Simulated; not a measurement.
AlRu (CsCl type, space group No. 221), DFT-PBE with PAW potentials, all energies at zero smearing, with the estimated change up to a 700 eV cutoff added, with one set of potentials and settings (totals compare only within such a set). Cell of 2 atoms (1 Al, 1 Ru): -6417.465 eV.

```json
[
 {"element": "Al", "reference phase": "Fm-3m, 1 atoms in the cell", "E (eV/atom)": "-537.5049"},
 {"element": "Ru", "reference phase": "P6_3/mmc, 2 atoms in the cell", "E (eV/atom)": "-5878.6876"}
]
```

Formation energy per atom, worked out: (-6417.465 − 1×(-537.5049) − 1×(-5878.6876))/2 = -0.636 eV/atom (-61 kJ per mol of atoms), at 0 K, without zero-point energy or fitted corrections.

Measured, for comparison: ΔH_f (eV/atom) -0.64 [room temperature; 298 K; as given in Amanda Wang, Ryan Kingsbury, Matthew McDermott et al., Scientific Reports (2021), doi:10.1038/s41598-021-94550-5] against -0.64. The calculation is for a static lattice.

Space group Pm-3m (CsCl type). The cell was relaxed with PBE under the symmetry of its start; phonons on a q-mesh show no instability. The run is not spin-polarised. The references are the lowest solids computed at this level, not always the standard phases.

Potentials: the later of the program's two PAW sets.
